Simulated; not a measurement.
# SiH₄ (singlet): one geometry, many settings

Aim: run SiH₄ (singlet) at one geometry under a spread of methods and options, and see what each costs and gives.

Program: an electronic-structure code, Gaussian basis. Level of theory: the settings change from run to run. These are calculated values, not measurements.

28 further runs of the same task are left out: 11 for a known fault of the program, 6 that didn't finish, 11 set aside as unsound or not needed.

## 1. The geometry

The geometry is a PBE0/def2-TZVPD stationary point (not a proven minimum) of the parent state, kept for this charge and spin.

5 atoms, charge 0, spin multiplicity 1.

Atoms are counted from 1 here; the program's logs count them from 0.

Bond lengths: Si1–H2 1.502 Å, Si1–H3 1.502 Å, Si1–H4 1.502 Å, Si1–H5 1.502 Å. Angles: H2–Si1–H3 109.5°, H2–Si1–H4 109.5°, H2–Si1–H5 109.5°, H3–Si1–H4 109.5°, H3–Si1–H5 109.5°, H4–Si1–H5 109.5°.

## 2. BCCD on UHF/def2-mTZVP

Input file in.yaml:

```yaml
crystal:
  periodic: [false, false, false]
  atoms:
    - {symbol: Si, position_ang: [0.000000, 0.000000, 0.000000]}
    - {symbol: H, position_ang: [0.864673, 0.868123, 0.869455]}
    - {symbol: H, position_ang: [-0.869974, -0.866902, 0.865375]}
    - {symbol: H, position_ang: [-0.864856, 0.866715, -0.870676]}
    - {symbol: H, position_ang: [0.870158, -0.867936, -0.864154]}
basis:
  gaussian: {orbitals: def2-mTZVP, point_charges: [{charge: -0.50, position_ang: [3.896, 0.328, -0.485]}]}
magnetization: {spin_polarized: true, initial_magnetization: 0}
correlation: {method: bccd, electrons: outside_noble_gas}
output: {forces: true}
```

Command:

```
$ dft run in.yaml --threads 1 --pin off --events-out ev --progress --plain --max-ram 2393MiB
```

Log, cut to the lines that bear on the results:

```text
Functional definition: HF
  name "HF"
  cite "Fock, Z. Phys. 61, 126 (1930) doi:10.1007/BF01340294"
  parent pbe
[...]
329 factors; integrals over basis functions are off by at most 5.7e-4 eV
[...]
mean field -7925.09154120 eV, -291.2417423192 hartree, gradient 9.3e-7 eV, S^2 0.000000; 1 other end points of the search recorded, 0 dependent functions left out
5 core orbitals not correlated: weight in the atoms' cores, before any rotation towards them, 1.000 or more for the frozen orbitals, at most 0.000 for the correlated occupied ones
reference -7925.09154120 eV, -291.2417423192 hartree; 4, 4 occupied and 25, 25 virtual orbitals, 329 factors
second order -2.27251491 eV of doubles, -0.00000000 eV of singles
cycle   1  -2.73609515 eV  change   -4.6e-1 eV  update   5.5e-2
[...]
cycle   9  -2.94567376 eV  change    1.4e-6 eV  update   1.0e-6
[...]
Total energy: -7928.03721496 eV, -291.3499938333 hartree
Atom 0 at     0.000000     0.000000     0.000000 Å, force     0.468126     0.021263    -0.047737 eV/Å
Atom 1 at     0.864673     0.868123     0.869455 Å, force    -0.276279    -0.177749    -0.157016 eV/Å
Atom 2 at    -0.869974    -0.866902     0.865375 Å, force     0.056330     0.155289    -0.148655 eV/Å
Atom 3 at    -0.864856     0.866715    -0.870676 Å, force     0.059692    -0.162305     0.168842 eV/Å
Atom 4 at     0.870158    -0.867936    -0.864154 Å, force    -0.278828     0.162944     0.183422 eV/Å
Dipole moment:     0.105670     0.006359    -0.013000 e Å
```

It took 0.81 s on 1 thread of Arm Neoverse V2, shared host.

From the report: ⟨S²⟩ of the determinant 0.000 (pure singlet: 0.00); correlation -2.9457 eV; largest double amplitude 0.03.

## 3. CCSDT(Q)/6-31G*

in.yaml, as its differences from that of step 2:

```diff
@@ -9,5 +9,6 @@
 basis:
-  gaussian: {orbitals: def2-mTZVP, point_charges: [{charge: -0.50, position_ang: [3.896, 0.328, -0.485]}]}
-magnetization: {spin_polarized: true, initial_magnetization: 0}
-correlation: {method: bccd, electrons: outside_noble_gas}
+  gaussian: {orbitals: "6-31G*"}
+magnetization: {spin_polarized: false}
+hamiltonian: {xc: {name: B3LYP}}
+correlation: {method: ccsdt_q, electrons: valence}
 output: {forces: true}
```

Same command.

Log, cut to the lines that bear on the results:

```text
Functional definition: B3LYP
  name "B3LYP"
  cite "Stephens, Devlin, Chabalowski & Frisch, J. Phys. Chem. 98, 11623 (1994) doi:10.1021/j100096a001"
  cite "Becke, Phys. Rev. A 38, 3098 (1988) doi:10.1103/PhysRevA.38.3098"
  cite "Lee, Yang & Parr, Phys. Rev. B 37, 785 (1988) doi:10.1103/PhysRevB.37.785"
  cite "Vosko, Wilk & Nusair, Can. J. Phys. 58, 1200 (1980) doi:10.1139/p80-159"
[...]
521 factors; integrals over basis functions are off by at most 2.6e-8 eV
[...]
mean field -7942.54967653 eV, -291.8833169589 hartree, gradient 1.1e-6 eV, S^2 0.000000; 0 other end points of the search recorded, 0 dependent functions left out
5 core orbitals not correlated: weight in the atoms' cores, before any rotation towards them, 1.000 or more for the frozen orbitals, at most 0.000 for the correlated occupied ones
reference -7924.39789305 eV, -291.2162512198 hartree; 4, 4 occupied and 18, 18 virtual orbitals, 521 factors
second order -2.36856862 eV of doubles, -0.11358328 eV of singles
cycle   1  -2.91441504 eV  change   -4.3e-1 eV  update   5.2e-2
[...]
cycle  10  -3.16356747 eV  change    3.0e-7 eV  update   5.6e-7
perturbative correction -0.00117435 eV, -0.0000431567 hartree
[...]
Total energy: -7927.56263487 eV, -291.3325533365 hartree
Atom 0 at     0.000000     0.000000     0.000000 Å, force     0.000000    -0.000000    -0.000002 eV/Å
Atom 1 at     0.864673     0.868123     0.869455 Å, force    -0.115475    -0.115936    -0.116114 eV/Å
Atom 2 at    -0.869974    -0.866902     0.865375 Å, force     0.116183     0.115773    -0.115570 eV/Å
Atom 3 at    -0.864856     0.866715    -0.870676 Å, force     0.115501    -0.115750     0.116279 eV/Å
Atom 4 at     0.870158    -0.867936    -0.864154 Å, force    -0.116209     0.115913     0.115407 eV/Å
Dipole moment:     0.000000     0.000000     0.000000 e Å
```

Wall time 3.5 s (1 thread of Arm Neoverse V2, shared host).

From the report: correlation -3.1647 eV; T1 0.010; largest double amplitude 0.04. The orbitals are Kohn-Sham ones, so correlation energy and T1 don't compare with those on Hartree-Fock orbitals.

## 4. CISD/aug-cc-pVDZ

in.yaml, as its differences from that of step 3:

```diff
@@ -9,6 +9,4 @@
 basis:
-  gaussian: {orbitals: "6-31G*"}
-magnetization: {spin_polarized: false}
-hamiltonian: {xc: {name: B3LYP}}
-correlation: {method: ccsdt_q, electrons: valence}
-output: {forces: true}
+  gaussian: {orbitals: aug-cc-pVDZ}
+correlation: {active_space: {ras: {orbitals: [4, 0, 54], electrons: 8, max_holes: 2, max_particles: 2}, fixed_orbitals: true}}
+scf: {lower_state_search: off}
```

Launched as before.

Log:

```text
Functional definition: HF
  name "HF"
  cite "Fock, Z. Phys. 61, 126 (1930) doi:10.1007/BF01340294"
  parent pbe
  exchange = exact_x
  correlation = 0
these checks for a lower state are left out or cut short: stability, starts, cluster_reference, orbital_swaps, neighbouring_geometries, increment
612 factors; integrals over basis functions are off by at most 6.3e-4 eV
mean field evaluation 1: about -7924.5208 eV, gradient 9.5e0 eV
mean field evaluation 2: about -7924.5202 eV, gradient 9.5e0 eV
mean field evaluation 4: about -7925.1220 eV, gradient 2.8e-1 eV
mean field evaluation 8: about -7925.1226 eV, gradient 5.3e-4 eV
mean field -7925.12263149 eV, -291.2428848661 hartree, gradient 1.8e-6 eV, S^2 0.000000; 0 other end points of the search recorded, 0 dependent functions left out
reference -7925.12263149 eV, -291.2428848661 hartree; 9, 9 occupied and 54, 54 virtual orbitals, 612 factors
state -7929.09519808 eV, -291.3888739958 hartree
Total energy: -7929.09519808 eV, -291.3888739958 hartree
Checks for a lower state left out: stability, starts, cluster_reference, orbital_swaps, neighbouring_geometries, increment
```

Wall time 1.1 s (1 thread of Arm Neoverse V2, shared host).

From the report: 16,635 determinants.

## 5. CCSD(T) on UHF/aug-cc-pVDZ

in.yaml, as its differences from that of step 4:

```diff
@@ -10,3 +10,5 @@
   gaussian: {orbitals: aug-cc-pVDZ}
-correlation: {active_space: {ras: {orbitals: [4, 0, 54], electrons: 8, max_holes: 2, max_particles: 2}, fixed_orbitals: true}}
-scf: {lower_state_search: off}
+magnetization: {spin_polarized: true, initial_magnetization: 0}
+correlation: {method: ccsd_t, electrons: outside_noble_gas}
+accuracy: high
+output: {forces: true}
```

The command is unchanged.

Log, cut to the lines that bear on the results:

```text
Functional definition: HF
  name "HF"
  cite "Fock, Z. Phys. 61, 126 (1930) doi:10.1007/BF01340294"
  parent pbe
[...]
1262 factors; integrals over basis functions are off by at most 3.8e-9 eV
[...]
mean field -7925.12265169 eV, -291.2428856087 hartree, gradient 1.3e-8 eV, S^2 0.000000; 0 other end points of the search recorded, 0 dependent functions left out
5 core orbitals not correlated: weight in the atoms' cores, before any rotation towards them, 1.000 or more for the frozen orbitals, at most 0.000 for the correlated occupied ones
reference -7925.12265169 eV, -291.2428856087 hartree; 4, 4 occupied and 54, 54 virtual orbitals, 1262 factors
second order -3.31536929 eV of doubles, -0.00000000 eV of singles
cycle   1  -3.95573736 eV  change   -6.4e-1 eV  update   5.7e-2
[...]
cycle  17  -4.18556724 eV  change   7.7e-10 eV  update  8.7e-10
perturbative correction -0.08014166 eV, -0.0029451516 hartree
[...]
Total energy: -7929.38836059 eV, -291.3996475190 hartree
Atom 0 at     0.000000     0.000000     0.000000 Å, force     0.000000    -0.000000    -0.000002 eV/Å
Atom 1 at     0.864673     0.868123     0.869455 Å, force    -0.096727    -0.097113    -0.097262 eV/Å
Atom 2 at    -0.869974    -0.866902     0.865375 Å, force     0.097320     0.096976    -0.096805 eV/Å
Atom 3 at    -0.864856     0.866715    -0.870676 Å, force     0.096749    -0.096957     0.097400 eV/Å
Atom 4 at     0.870158    -0.867936    -0.864154 Å, force    -0.097342     0.097093     0.096670 eV/Å
Dipole moment:    -0.000000     0.000000     0.000000 e Å
```

Run time: 15 s. Hardware: 1 thread of Arm Neoverse V2, shared host; peak memory 0.53 GiB.

From the report: ⟨S²⟩ of the determinant 0.000 (pure singlet: 0.00); correlation -4.2657 eV; T1 0.011; largest double amplitude 0.03.

## 6. CCSD on UHF/def2-SVP

in.yaml, as its differences from that of step 5:

```diff
@@ -9,6 +9,4 @@
 basis:
-  gaussian: {orbitals: aug-cc-pVDZ}
+  gaussian: {orbitals: def2-SVP}
 magnetization: {spin_polarized: true, initial_magnetization: 0}
-correlation: {method: ccsd_t, electrons: outside_noble_gas}
-accuracy: high
-output: {forces: true}
+correlation: {method: ccsd, electrons: all}
```

Same command.

Log, cut to the lines that bear on the results:

```text
Functional definition: HF
  name "HF"
  cite "Fock, Z. Phys. 61, 126 (1930) doi:10.1007/BF01340294"
  parent pbe
[...]
378 factors; integrals over basis functions are off by at most 6.7e-4 eV
[...]
mean field -7922.68424946 eV, -291.1532759794 hartree, gradient 2.6e-6 eV, S^2 0.000000; 0 other end points of the search recorded, 0 dependent functions left out
reference -7922.68424946 eV, -291.1532759794 hartree; 9, 9 occupied and 29, 29 virtual orbitals, 378 factors
second order -3.39658331 eV of doubles, -0.00000000 eV of singles
cycle   1  -3.98996699 eV  change   -5.9e-1 eV  update   5.3e-2
[...]
cycle   8  -4.20538865 eV  change   -8.1e-8 eV  update   2.2e-6
Total energy: -7926.88963811 eV, -291.3078211618 hartree
```

Run time: 0.45 s. Hardware: 1 thread of Arm Neoverse V2, shared host.

From the report: ⟨S²⟩ of the determinant 0.000 (pure singlet: 0.00); correlation -4.2054 eV; T1 0.007; largest double amplitude 0.04.

## 7. CCSD(T) on UHF/6-31++G**

in.yaml, as its differences from that of step 6:

```diff
@@ -9,4 +9,5 @@
 basis:
-  gaussian: {orbitals: def2-SVP}
+  gaussian: {orbitals: "6-31++G**"}
 magnetization: {spin_polarized: true, initial_magnetization: 0}
-correlation: {method: ccsd, electrons: all}
+correlation: {method: ccsd_t, electrons: all}
+output: {forces: true}
```

Same command.

Log, cut to the lines that bear on the results:

```text
Functional definition: HF
  name "HF"
  cite "Fock, Z. Phys. 61, 126 (1930) doi:10.1007/BF01340294"
  parent pbe
[...]
417 factors; integrals over basis functions are off by at most 9.4e-4 eV
[...]
mean field -7924.79818528 eV, -291.2309616881 hartree, gradient 2.3e-6 eV, S^2 0.000000; 0 other end points of the search recorded, 0 dependent functions left out
reference -7924.79818528 eV, -291.2309616881 hartree; 9, 9 occupied and 38, 38 virtual orbitals, 417 factors
second order -3.28720488 eV of doubles, -0.00000000 eV of singles
cycle   1  -3.81049334 eV  change   -5.2e-1 eV  update   5.0e-2
[...]
cycle   8  -4.00816973 eV  change   -5.3e-6 eV  update   3.4e-6
perturbative correction -0.06805277 eV, -0.0025008931 hartree
[...]
Total energy: -7928.87440778 eV, -291.3807601018 hartree
Atom 0 at     0.000000     0.000000     0.000000 Å, force     0.000000     0.000000    -0.000002 eV/Å
Atom 1 at     0.864673     0.868123     0.869455 Å, force    -0.291639    -0.292803    -0.293252 eV/Å
Atom 2 at    -0.869974    -0.866902     0.865375 Å, force     0.293427     0.292391    -0.291876 eV/Å
Atom 3 at    -0.864856     0.866715    -0.870676 Å, force     0.291703    -0.292330     0.293665 eV/Å
Atom 4 at     0.870158    -0.867936    -0.864154 Å, force    -0.293491     0.292741     0.291465 eV/Å
Dipole moment:     0.000000     0.000000     0.000000 e Å
```

It took 6.5 s on 1 thread of Arm Neoverse V2, shared host.

From the report: ⟨S²⟩ of the determinant 0.000 (pure singlet: 0.00); correlation -4.0762 eV; T1 0.006; largest double amplitude 0.03.

## 8. CCSD on RHF/def2-TZVP

in.yaml, as its differences from that of step 7:

```diff
@@ -9,5 +9,5 @@
 basis:
-  gaussian: {orbitals: "6-31++G**"}
-magnetization: {spin_polarized: true, initial_magnetization: 0}
-correlation: {method: ccsd_t, electrons: all}
+  gaussian: {orbitals: def2-TZVP}
+magnetization: {spin_polarized: false}
+correlation: {method: ccsd, electrons: outside_noble_gas, diis_vectors: 1}
 output: {forces: true}
```

Launched as before.

Log, cut to the lines that bear on the results:

```text
Functional definition: HF
  name "HF"
  cite "Fock, Z. Phys. 61, 126 (1930) doi:10.1007/BF01340294"
  parent pbe
[...]
414 factors; integrals over basis functions are off by at most 9.0e-4 eV
[...]
mean field -7925.50320683 eV, -291.2568707520 hartree, gradient 1.5e-6 eV, S^2 0.000000; 0 other end points of the search recorded, 0 dependent functions left out
5 core orbitals not correlated: weight in the atoms' cores, before any rotation towards them, 1.000 or more for the frozen orbitals, at most 0.000 for the correlated occupied ones
reference -7925.50320683 eV, -291.2568707520 hartree; 4, 4 occupied and 52, 52 virtual orbitals, 414 factors
second order -3.56480900 eV of doubles, -0.00000000 eV of singles
cycle   1  -4.19428788 eV  change   -6.3e-1 eV  update   5.7e-2
[...]
cycle  10  -4.42547973 eV  change    1.8e-6 eV  update   1.6e-6
[...]
Total energy: -7929.92868656 eV, -291.4195041324 hartree
Atom 0 at     0.000000     0.000000     0.000000 Å, force     0.000000     0.000000    -0.000002 eV/Å
Atom 1 at     0.864673     0.868123     0.869455 Å, force    -0.240126    -0.241084    -0.241454 eV/Å
Atom 2 at    -0.869974    -0.866902     0.865375 Å, force     0.241598     0.240745    -0.240321 eV/Å
Atom 3 at    -0.864856     0.866715    -0.870676 Å, force     0.240178    -0.240695     0.241794 eV/Å
Atom 4 at     0.870158    -0.867936    -0.864154 Å, force    -0.241651     0.241034     0.239983 eV/Å
Dipole moment:     0.000000     0.000000     0.000000 e Å
```

Wall time 0.96 s (1 thread of Arm Neoverse V2, shared host).

From the report: correlation -4.4255 eV; T1 0.012; largest double amplitude 0.03.

## 9. HF/aug-cc-pVDZ

in.yaml, as its differences from that of step 8:

```diff
@@ -9,5 +9,5 @@
 basis:
-  gaussian: {orbitals: def2-TZVP}
+  gaussian: {orbitals: aug-cc-pVDZ}
 magnetization: {spin_polarized: false}
-correlation: {method: ccsd, electrons: outside_noble_gas, diis_vectors: 1}
-output: {forces: true}
+hamiltonian: {xc: hf, pseudopotentials: {relativity: scalar}}
+output: {orbitals: {seedname: orbitals}}
```

The command is unchanged.

Log:

```text
Functional definition: HF
  name "HF"
  cite "Fock, Z. Phys. 61, 126 (1930) doi:10.1007/BF01340294"
  parent pbe
  exchange = exact_x
  correlation = 0
696 factors; their error is unknown
mean field evaluation 1: about -7938.9760 eV, gradient 9.5e0 eV
mean field evaluation 2: about -7939.5198 eV, gradient 2.7e0 eV
mean field evaluation 4: about -7939.5771 eV, gradient 2.8e-1 eV
mean field evaluation 8: about -7939.8723 eV, gradient 7.4e-5 eV
mean field -7939.87231733 eV, -291.7849258232 hartree, gradient 7.4e-5 eV, S^2 0.000000; 0 other end points of the search recorded, 0 dependent functions left out
reference -7939.87231733 eV, -291.7849258232 hartree; 9, 9 occupied and 54, 54 virtual orbitals, 696 factors
Total energy: -7939.87231733 eV, -291.7849258232 hartree
Relativity: scalar
```

Wall time 0.21 s (1 thread of Arm Neoverse V2, shared host).

## 10. HF/6-31G

in.yaml, as its differences from that of step 9:

```diff
@@ -9,5 +9,5 @@
 basis:
-  gaussian: {orbitals: aug-cc-pVDZ}
-magnetization: {spin_polarized: false}
-hamiltonian: {xc: hf, pseudopotentials: {relativity: scalar}}
+  gaussian: {orbitals: 6-31G}
+magnetization: {spin_polarized: true, initial_magnetization: 0}
+hamiltonian: {xc: hf}
 output: {orbitals: {seedname: orbitals}}
```

Same command.

Log:

```text
Functional definition: HF
  name "HF"
  cite "Fock, Z. Phys. 61, 126 (1930) doi:10.1007/BF01340294"
  parent pbe
  exchange = exact_x
  correlation = 0
268 factors; integrals over basis functions are off by at most 1.9e-4 eV
mean field evaluation 1: about -7922.9415 eV, gradient 5.1e0 eV
mean field evaluation 2: about -7922.9442 eV, gradient 5.1e0 eV
mean field evaluation 4: about -7923.2414 eV, gradient 1.3e-1 eV
mean field evaluation 8: about -7923.2417 eV, gradient 5.9e-6 eV
mean field -7923.24167543 eV, -291.1737610059 hartree, gradient 5.9e-6 eV, S^2 0.000000; 0 other end points of the search recorded, 0 dependent functions left out
reference -7923.24167543 eV, -291.1737610059 hartree; 9, 9 occupied and 12, 12 virtual orbitals, 268 factors
Total energy: -7923.24167543 eV, -291.1737610059 hartree
```

It took 0.09 s on 1 thread of Arm Neoverse V2, shared host.

From the report: ⟨S²⟩ of the determinant 0.000 (pure singlet: 0.00).

## 11. The runs in one table

Where basis and cores are those of an earlier RCCSDT(Q)/aug-cc-pVDZ run (-7929.4093 eV), and the state is the same kind, the miss against it is given.

| level | correlated | functions | energy (eV) | from RCCSDT(Q) (meV) | time |
| --- | --- | --- | --- | --- | --- |
| BCCD on UHF/def2-mTZVP (beside a point charge) | outside noble gas | 34 | -7928.0372 |  | 0.81 s |
| CCSDT(Q)/6-31G* (on B3LYP orbitals) | valence | 27 | -7927.5626 |  | 3.5 s |
| CISD/aug-cc-pVDZ | outside noble gas | 63 | -7929.0952 | 314.1 | 1.1 s |
| CCSD(T) on UHF/aug-cc-pVDZ | outside noble gas | 63 | -7929.3884 | 21.0 | 15 s |
| CCSD on UHF/def2-SVP | all | 38 | -7926.8896 |  | 0.45 s |
| CCSD(T) on UHF/6-31++G** | all | 47 | -7928.8744 |  | 6.5 s |
| CCSD on RHF/def2-TZVP | outside noble gas | 61 | -7929.9287 |  | 0.96 s |
| HF/aug-cc-pVDZ (relativity set) |  | 63 | -7939.8723 |  | 0.21 s |
| HF/6-31G |  | 21 | -7923.2417 |  | 0.09 s |

## 12. Summary of results

| quantity | value |
| --- | --- |
| runs | 9 |
| quickest | HF/6-31G, 0.09 s |
| slowest | CCSD(T) on UHF/aug-cc-pVDZ, 15 s |

Total energies in different bases, with other cores or another treatment of relativity can't be set against each other. CCSD(T) on UHF/aug-cc-pVDZ took 161 times as long as HF/6-31G; the jobs differ in more than the method. Among the correlated runs with a miss given, it spans +21 to +314 meV.
